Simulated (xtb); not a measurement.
xtb input (GFN2-xTB):

```bash
xtb mol.xyz --gfn 2 --ohess tight --chrg 0 --uhf 1
```
mol.xyz:
```
8

O     -0.02952103     0.27357445     1.53565323
C      0.01751326     1.33170263     0.71789394
C     -0.00563308    -0.81069784     0.68404266
C      0.00984666     0.98257572    -0.56641921
C     -0.01763640    -0.47715419    -0.59229426
H     -0.00304886    -1.76307112     1.23731176
H      0.03810881     1.66246002    -1.45716628
H      0.03353425    -1.11225284    -1.49681134
```

Output:

```
-----------------------------------------------------------
     |                   =====================                   |
     |                           x T B                           |
     |                   =====================                   |
     |                         S. Grimme                         |
     |          Mulliken Center for Theoretical Chemistry        |
     |                    University of Bonn                     |
      -----------------------------------------------------------

   xtb is free software: you can redistribute it and/or modify it under
   the terms of the GNU Lesser General Public License as published by
   the Free Software Foundation, either version 3 of the License, or
   (at your option) any later version.

   xtb is distributed in the hope that it will be useful,
   but WITHOUT ANY WARRANTY; without even the implied warranty of
   MERCHANTABILITY or FITNESS FOR A PARTICULAR PURPOSE.  See the
   GNU Lesser General Public License for more details.

   Cite this work as:
   * C. Bannwarth, E. Caldeweyher, S. Ehlert, A. Hansen, P. Pracht,
     J. Seibert, S. Spicher, S. Grimme, WIREs Comput. Mol. Sci., 2020, 11,
     e01493. DOI: 10.1002/wcms.1493

   for GFN2-xTB:
   * C. Bannwarth, S. Ehlert and S. Grimme., J. Chem. Theory Comput., 2019,
     15, 1652-1671. DOI: 10.1021/acs.jctc.8b01176
   for GFN1-xTB:
   * S. Grimme, C. Bannwarth, P. Shushkov, J. Chem. Theory Comput., 2017,
     13, 1989-2009. DOI: 10.1021/acs.jctc.7b00118
   for GFN0-xTB:
   * P. Pracht, E. Caldeweyher, S. Ehlert, S. Grimme, ChemRxiv, 2019, preprint.
     DOI: 10.26434/chemrxiv.8326202.v1
   for GFN-FF:
   * S. Spicher and S. Grimme, Angew. Chem. Int. Ed., 2020, 59, 15665-15673.
     DOI: 10.1002/anie.202004239

   for ALPB and GBSA implicit solvation:
   * S. Ehlert, M. Stahn, S. Spicher, S. Grimme, J. Chem. Theory Comput.,
     2021, 17, 4250-4261. DOI: 10.1021/acs.jctc.1c00471

   for ddCOSMO and CPCM-X implicit solvation:
   * M. Stahn, S. Ehlert, S. Grimme, J. Phys. Chem. A,
     2023, XX, XXXX-XXXX. DOI: 10.1021/acs.jpca.3c04382

   for DFT-D4:
   * E. Caldeweyher, C. Bannwarth and S. Grimme, J. Chem. Phys., 2017,
     147, 034112. DOI: 10.1063/1.4993215
   * E. Caldeweyher, S. Ehlert, A. Hansen, H. Neugebauer, S. Spicher,
     C. Bannwarth and S. Grimme, J. Chem. Phys., 2019, 150, 154122.
     DOI: 10.1063/1.5090222
   * E. Caldeweyher, J.-M. Mewes, S. Ehlert and S. Grimme, Phys. Chem. Chem. Phys.
     2020, 22, 8499-8512. DOI: 10.1039/D0CP00502A

   for sTDA-xTB:
   * S. Grimme and C. Bannwarth, J. Chem. Phys., 2016, 145, 054103.
     DOI: 10.1063/1.4959605

   in the mass-spec context:
   * V. Asgeirsson, C. Bauer and S. Grimme, Chem. Sci., 2017, 8, 4879.
[...]
  moments of inertia/u·Å² :        0.4680595E+02   0.5433656E+02   0.1011425E+03
rotational constants/cm⁻¹ :        0.3601601E+00   0.3102447E+00   0.1666721E+00

 * 8 selected distances

     #   Z          #   Z                                           value/Å
     1   8 O        2   6 C                                       1.3198568
     1   8 O        3   6 C                                       1.3527681
     2   6 C        4   6 C                                       1.3509108
     3   6 C        5   6 C                                       1.3613364
     4   6 C        5   6 C                                       1.4286893 (max)
Molecule has the following symmetry elements: (sigma)
It seems to be the Cs point group
     3   6 C        6   1 H                                       1.0713544
     4   6 C        7   1 H                                       1.0681175 (min)
     5   6 C        8   1 H                                       1.0711275

 * 3 distinct bonds (by element types)

   Z      Z             #   av. dist./Å        max./Å        min./Å
   1 H    6 C           3     1.0701998     1.0713544     1.0681175
   6 C    6 C           3     1.3803122     1.4286893     1.3509108
   6 C    8 O           2     1.3363125     1.3527681     1.3198568

           -------------------------------------------------
          |               Frequency Printout                |
           -------------------------------------------------
 projected vibrational frequencies (cm⁻¹)
eigval :       -0.00    -0.00     0.00     0.00     0.00     0.00
eigval :      437.68   581.98   746.76   802.54   822.47   824.16
eigval :      837.32  1014.46  1045.97  1083.94  1156.00  1191.89
eigval :     1301.28  1435.17  1552.13  3166.88  3179.86  3209.49
 reduced masses (amu)
   1: 11.89   2: 12.24   3: 12.77   4: 10.72   5: 12.09   6: 11.13   7: 11.79   8: 11.39
   9:  2.96  10:  2.91  11:  3.28  12: 12.03  13: 11.78  14:  3.48  15:  5.38  16:  7.14
  17:  8.13  18: 11.20  19: 10.43  20: 11.34  21: 11.41  22:  1.80  23:  1.96  24:  1.93
 IR intensities (km·mol⁻¹)
   1:  0.23   2:  0.44   3:  0.17   4:  0.38   5:  0.09   6:  0.42   7:  0.21   8:  2.77
   9:  9.62  10: 13.09  11:  0.36  12:  7.20  13:  0.50  14: 29.29  15:  3.00  16: 19.37
  17: 28.96  18: 39.97  19:  7.45  20: 53.87  21:  2.87  22:  3.95  23: 10.59  24:  7.05
 Raman intensities (Ä⁴*amu⁻¹)
   1:  0.00   2:  0.00   3:  0.00   4:  0.00   5:  0.00   6:  0.00   7:  0.00   8:  0.00
   9:  0.00  10:  0.00  11:  0.00  12:  0.00  13:  0.00  14:  0.00  15:  0.00  16:  0.00
  17:  0.00  18:  0.00  19:  0.00  20:  0.00  21:  0.00  22:  0.00  23:  0.00  24:  0.00
 output can be read by thermo (or use thermo option).
 writing <g98.out> molden fake output.
 recommended (thermochemical) frequency scaling factor: 1.0
           -------------------------------------------------
          |             Thermodynamic Functions             |
           -------------------------------------------------

cs  symmetry found (for desy threshold:  0.10E+00) used in thermo

          ...................................................
          :                      SETUP                      :
          :.................................................:
          :  # frequencies                          18      :
          :  # imaginary freq.                       0      :
          :  linear?                             false      :
          :  only rotor calc.                    false      :
          :  symmetry                               cs      :
          :  rotational number                       1      :
          :  scaling factor                  1.0000000      :
          :  rotor cutoff                   50.0000000 cm⁻¹ :
          :  imag. cutoff                  -20.0000000 cm⁻¹ :
          :.................................................:

    mode    ω/cm⁻¹     T·S(HO)/kcal·mol⁻¹    T·S(FR)/kcal·mol⁻¹   T·S(vib)
   ------------------------------------------------------------------------
   ------------------------------------------------------------------------

   temp. (K)  partition function   enthalpy   heat capacity  entropy
                                   cal/mol     cal/K/mol   cal/K/mol   J/K/mol
 298.15  VIB   1.38                  615.429      7.400      2.711
         ROT  0.387E+05              888.752      2.981     23.976
         INT  0.536E+05             1504.182     10.380     26.686
         TR   0.531E+27             1481.254      4.968     38.510
         TOT                        2985.4355    15.3486    65.1961   272.7804

       T/K    H(0)-H(T)+PV         H(T)/Eh          T*S/Eh         G(T)/Eh
   ------------------------------------------------------------------------
    298.15    0.475759E-02    0.603221E-01    0.309768E-01    0.293453E-01
Note: The following floating-point exceptions are signalling: IEEE_UNDERFLOW_FLAG IEEE_DENORMAL
normal termination of xtb
   ------------------------------------------------------------------------

         :::::::::::::::::::::::::::::::::::::::::::::::::::::
         ::                  THERMODYNAMIC                  ::
         :::::::::::::::::::::::::::::::::::::::::::::::::::::
         :: total free energy         -13.995526616613 Eh   ::
         ::.................................................::
         :: total energy              -14.024871915368 Eh   ::
         :: zero point energy           0.055564471307 Eh   ::
         :: G(RRHO) w/o ZPVE           -0.026219172552 Eh   ::
         :: G(RRHO) contrib.            0.029345298756 Eh   ::
         :::::::::::::::::::::::::::::::::::::::::::::::::::::

optimized geometry written to: xtbopt.xyz

           -------------------------------------------------
          | TOTAL ENERGY              -14.024871915368 Eh   |
          | TOTAL ENTHALPY            -13.964549849816 Eh   |
          | TOTAL FREE ENERGY         -13.995526616613 Eh   |
          | GRADIENT NORM               0.000228127480 Eh/α |
          | HOMO-LUMO GAP               4.193729638050 eV   |
           -------------------------------------------------

------------------------------------------------------------------------
------------------------------------------------------------------------
 total:
 SCF:
 ANC optimizer:
 analytical hessian:
```
